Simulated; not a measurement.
Question: Cu3Au (Cu3Au type, Pm-3m) is relaxed with DFT-PBE with PAW potentials. What lattice parameters of the conventional cell result?

Answer: a = 3.781 Å.

Measured, for comparison: a (Å) 3.750 [temperature not stated; as given in Niraj K. Nepal, Santosh Adhikari, Jefferson E. Bates et al., Physical review. B. (2019), arXiv:1905.09348] against 3.781. The calculation is for a static lattice.

The cell was relaxed with PBE under the symmetry of its start; of distortions, only those at the zone centre were tested. The run is not spin-polarised. Scalar-relativistic: spin–orbit coupling is off unless named, which matters more the heavier the elements.

Potentials: the later of the program's two PAW sets.
